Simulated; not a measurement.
According to DFT-PBE with PAW potentials, SnS2 in the CdI2 type structure (P-3m1) relaxes to a = 3.702 Å, c = 6.983 Å. Sn has 6 nearest neighbours from 2.60 Å (octahedral); S has 3 nearest neighbours from 2.60 Å (trigonal pyramidal). Its formation energy from the elements is -0.39 eV/atom, with no fitted shifts.

The Kohn–Sham gap is 1.54 eV (indirect). Electrons at the band edge weigh 0.26, 0.74, 17 mₑ (principal values). The hole mass is 0.25, 2.1, 14 mₑ (principal values).

The bulk modulus is 2.3 GPa.

Measured, for comparison: gap (eV) 2.18 [indirect; temperature not stated; as given in Joseph M. Gonzalez, Ivan I. Oleynik, Physical review. B. (2016), arXiv:1609.04381] against 1.54 (no spin–orbit coupling); a (Å) 3.646 [room temperature; as given in arXiv:1803.05430] against 3.702; c (Å) 5.893 [room temperature; as given in arXiv:1803.05430] against 6.983 (so far off that another phase or state, or a fault of the measured value, is possible). The calculation is for a static lattice.

The cell was relaxed with PBE under the symmetry of its start. The volume lies over 15 % above that of the usual cell of this phase: another minimum, or an error of the functional. A crystal of weakly bound layers computed without a dispersion correction: the cell and the soft elastic constants depend strongly on that. The references are the lowest solids computed at this level, not always the standard phases. Spin–orbit coupling is left out wherever it is not named.

Potentials: the later of the program's two PAW sets.
